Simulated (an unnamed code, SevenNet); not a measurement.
**How well does each level of theory give the equilibrium lattice constant a of skutterudite CoSb3?**

Reference value: 9.037 Å (measured, room temperature, no zero-point or thermal correction; as tabulated in Alexeev et al. (2016), arXiv:1601.07731).

| level (code) | value (Å) | difference (%) |
|---|---|---|
| SevenNet-l3i5 | 9.125 | +0.97 |
| LDA (unnamed code) | 8.915 | -1.35 |
| BLYP (unnamed code) | 9.327 | +3.21 |
| PBE (unnamed code) | 9.117 | +0.89 |
| PBE-D3(BJ) (unnamed code) | 9.003 | -0.38 |
| PBE-D4 (unnamed code) | 9.005 | -0.35 |
| PBEsol-D3(BJ) (unnamed code) | 8.880 | -1.74 |
| r²SCAN (unnamed code) | 9.056 | +0.21 |
| HSE06 (unnamed code) | 9.004 | -0.37 |

The reference is not for a static lattice or low temperature, so close values are not ranked against it. Off by more than 1.25 %, or 1.75 % on the side where a correction would as a rule narrow the miss (bounds picked here): BLYP (+3.21 %).

The reference isn't brought to a static lattice, while the calculations are for one, so the differences are not the levels' errors alone. A static lattice is as a rule a little smaller than the measured one. The crystal itself was run without spin with LDA, BLYP, PBE, PBE-D3(BJ), PBE-D4, PBEsol-D3(BJ), r²SCAN, HSE06; a magnetic state was not tried in these runs. Cutoffs and k meshes differ between the levels. The unnamed code's density-functional and Hartree–Fock values are scalar-relativistic unless marked +SOC, with PAW data made under PBE.

Machine-learned potentials (SevenNet-l3i5) are trained on DFT data: a solid inside that data is no test of them.

Differences are worked out from the printed values.

The unnamed code is a program for electronic structure.
